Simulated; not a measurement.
# B2SiH+ (triplet): from Hartree-Fock to the top rungs, def2-QZVPP

How much of the correlation energy of B2SiH+ (triplet) does each wave-function method recover here?

Computed with an electronic-structure code, Gaussian basis. Level: def2-QZVPP, core rule «outside noble gas», up to 7 orbitals frozen.

To be run: UHF; ROHF; CCSD(T) on UHF.

## Step 1: The geometry

The geometry is a PBE0/def2-TZVP stationary point (not a proven minimum) of the parent state, kept for this charge and spin.

4 atoms, charge 1, spin multiplicity 3.

Atoms are counted from 1 here; the program's logs count them from 0.

Bond lengths: B1–Si2 1.989 Å, B1–B3 1.610 Å, B1–H4 1.246 Å, Si2–B3 1.921 Å. Angles: Si2–B1–B3 63.5°, Si2–B1–H4 64.0°, B3–B1–H4 127.5°, B1–Si2–B3 48.6°, B1–B3–Si2 67.9°.

As a file:

```xyz
4
charge 1, multiplicity 3
B     0.0000   -0.7177    1.0806
Si    0.0000   -0.0079   -0.7774
B     0.0000    0.8846    0.9232
H     0.0000   -1.5694    0.1705
```

In the tables R marks a restricted open-shell determinant and U an unrestricted one; energies count from the table's Hartree-Fock row.

## Step 2: UHF

in.yaml

```yaml
crystal:
  periodic: [false, false, false]
  atoms:
    - {symbol: B, position_ang: [0.000000, -0.717740, 1.080601]}
    - {symbol: Si, position_ang: [0.000000, -0.007888, -0.777449]}
    - {symbol: B, position_ang: [0.000000, 0.884552, 0.923210]}
    - {symbol: H, position_ang: [0.000000, -1.569398, 0.170474]}
basis:
  gaussian: {orbitals: "def2-QZVPP.json"}
total_charge: 1
magnetization: {spin_polarized: true, initial_magnetization: 2}
hamiltonian: {xc: hf}
output: {orbitals: {seedname: orbitals}}
```

Launch:

```bash
$ dft run in.yaml --threads 1 --pin off --events-out ev --progress --plain --max-ram 2393MiB
```

The log of the run:

```text
Functional definition: HF
  name "HF"
  cite "Fock, Z. Phys. 61, 126 (1930) doi:10.1007/BF01340294"
  parent pbe
  exchange = exact_x
  correlation = 0
979 factors; their error is unknown
mean field evaluation 1: about -9205.1904 eV, gradient 2.0e1 eV
mean field evaluation 2: about -9207.4979 eV, gradient 9.8e0 eV
mean field evaluation 4: about -9208.3351 eV, gradient 1.7e0 eV
mean field evaluation 8: about -9208.4624 eV, gradient 2.6e-1 eV
mean field evaluation 16: about -9208.5029 eV, gradient 2.4e-3 eV
mean field evaluation 32: about -9208.7344 eV, gradient 2.5e-1 eV
mean field evaluation 64: about -9208.5029 eV, gradient 1.9e-2 eV
mean field evaluation 96: about -9208.7025 eV, gradient 2.3e-1 eV
mean field evaluation 128: about -9208.1553 eV, gradient 1.1e0 eV
mean field evaluation 160: about -9207.6652 eV, gradient 8.8e-1 eV
mean field evaluation 192: about -9208.4370 eV, gradient 5.9e-1 eV
mean field evaluation 224: about -9208.5029 eV, gradient 1.7e-5 eV
mean field -9208.76093409 eV, -338.4157224054 hartree, gradient 6.9e-6 eV, S^2 2.833338; 7 other end points of the search recorded, 0 dependent functions left out
reference -9208.76093409 eV, -338.4157224054 hartree; 13, 11 occupied and 201, 203 virtual orbitals, 979 factors
Total energy: -9208.76093409 eV, -338.4157224054 hartree
```

Run time: 50 s. Hardware: 1 thread of Intel Xeon Platinum 8488C, shared host; peak memory 0.54 GiB.

From the report: ⟨S²⟩ of the determinant 2.833 (pure triplet: 2.00). The determinant is far from a pure spin state, so its energy mixes those of several spin states (harmless only where they are near-degenerate, as at dissociation).

## Step 3: ROHF

in.yaml: that of step 2 with these lines changed.

```diff
@@ -10,3 +10,3 @@
 total_charge: 1
-magnetization: {spin_polarized: true, initial_magnetization: 2}
+magnetization: {spin_polarized: false, initial_magnetization: 2}
 hamiltonian: {xc: hf}
```

Launched as before.

The log of the run:

```text
Functional definition: HF
  name "HF"
  cite "Fock, Z. Phys. 61, 126 (1930) doi:10.1007/BF01340294"
  parent pbe
  exchange = exact_x
  correlation = 0
979 factors; their error is unknown
mean field evaluation 1: about -9205.2790 eV, gradient 2.5e1 eV
mean field evaluation 2: about -9206.9943 eV, gradient 1.5e1 eV
mean field evaluation 4: about -9208.1112 eV, gradient 1.8e0 eV
mean field evaluation 8: about -9208.1866 eV, gradient 2.3e-1 eV
mean field evaluation 16: about -9205.3139 eV, gradient 2.5e1 eV
mean field evaluation 32: about -9208.1634 eV, gradient 2.4e-1 eV
mean field evaluation 64: about -9208.1940 eV, gradient 5.1e-1 eV
mean field evaluation 96: about -9208.2072 eV, gradient 1.3e0 eV
mean field evaluation 128: about -9208.0500 eV, gradient 5.8e-1 eV
mean field -9208.22047961 eV, -338.3958610697 hartree, gradient 7.9e-6 eV, S^2 2.000000; 3 other end points of the search recorded, 0 dependent functions left out
reference -9208.22047961 eV, -338.3958610697 hartree; 13, 11 occupied and 201, 203 virtual orbitals, 979 factors
Total energy: -9208.22047961 eV, -338.3958610697 hartree
```

Run time: 24 s. Hardware: 1 thread of Intel Xeon Platinum 8488C, shared host; peak memory 0.52 GiB.

## Step 4: CCSD(T) on UHF

in.yaml: that of step 3 with these lines changed.

```diff
@@ -10,4 +10,3 @@
 total_charge: 1
-magnetization: {spin_polarized: false, initial_magnetization: 2}
-hamiltonian: {xc: hf}
-output: {orbitals: {seedname: orbitals}}
+magnetization: {spin_polarized: true, initial_magnetization: 2}
+correlation: {method: ccsd_t, electrons: outside_noble_gas}
```

Launch:

```bash
$ dft run in.yaml --threads 4 --pin off --events-out ev --progress --plain --max-ram 9574MiB
```

The log of the run, shortened:

```text
Functional definition: HF
  name "HF"
  cite "Fock, Z. Phys. 61, 126 (1930) doi:10.1007/BF01340294"
  parent pbe
[...]
1286 factors; integrals over basis functions are off by at most 8.2e-4 eV
[...]
mean field -9208.76113364 eV, -338.4157297386 hartree, gradient 1.1e-6 eV, S^2 2.833338; 27 other end points of the search recorded, 0 dependent functions left out
determinant -9208.76113364 eV, -338.4157297386 hartree, with singles and doubles -9215.82120244 eV, -338.6751824817 hartree
determinant -9208.50307958 eV, -338.4062464271 hartree, with singles and doubles -9216.38555289 eV, -338.6959219782 hartree
determinant -9208.39421400 eV, -338.4022456908 hartree, with singles and doubles -9215.73058447 eV, -338.6718523327 hartree
determinant -9208.05923863 eV, -338.3899355731 hartree, with singles and doubles -9215.29663544 eV, -338.6559049999 hartree
[...]
determinant -9205.99234770 eV, -338.3139787324 hartree, with singles and doubles -9213.18994762 eV, -338.5784856505 hartree
determinant -9205.31795910 eV, -338.2891954083 hartree, with singles and doubles -9212.51147669 eV, -338.5535523036 hartree
determinant -9208.76113364 eV, -338.4157297386 hartree, with singles and doubles -9215.69758208 eV, -338.6706395173 hartree
determinant -9208.50307958 eV, -338.4062464271 hartree, with singles and doubles -9216.17216036 eV, -338.6880799474 hartree
7 core orbitals not correlated: weight in the atoms' cores, before any rotation towards them, 1.000 or more for the frozen orbitals, at most 0.000 for the correlated occupied ones
reference -9208.50307958 eV, -338.4062464271 hartree; 6, 4 occupied and 201, 203 virtual orbitals, 1286 factors
second order -6.99545037 eV of doubles, -0.00000000 eV of singles
cycle   1  -7.66908184 eV  change   -1.1e-6 eV  update   4.0e-6
perturbative correction -0.58979676 eV, -0.0216746311 hartree
Total energy: -9216.76195818 eV, -338.7097546176 hartree
```

Wall time 5.1 min (4 threads of Intel Xeon Platinum 8488C, shared host); peak memory 7.3 GiB.

From the report: ⟨S²⟩ of the determinant 2.094 (pure triplet: 2.00); correlation -8.2589 eV; T1 0.045; largest double amplitude 0.07.

## Step 5: The ladder

No level here is safe as a reference; UCCSD(T) serves as a yardstick only. 

Differences are taken before rounding.

| method | energy from the lowest RHF (kcal/mol) | from UCCSD(T) (kcal/mol) | time |
| --- | --- | --- | --- |
| RHF | 0.00 | +196.97 |  |
| UMP2 | -167.84 | +29.14 |  |
| UCCSD | -183.37 | +13.60 |  |
| UCCSD(T) | -196.97 | 0 | 5.1 min |

Left out of the table: UHF (another determinant or state than the rows shown).

## Step 6: What came out

| quantity | value |
| --- | --- |
| UCCSD(T) below the RHF energy | -8.5415 eV |
| UMP2 from UCCSD(T) | +29.14 kcal/mol |

Coupled cluster took another determinant than the lowest Hartree-Fock one. Warnings: spin contamination; coupled cluster took another determinant than the lowest.
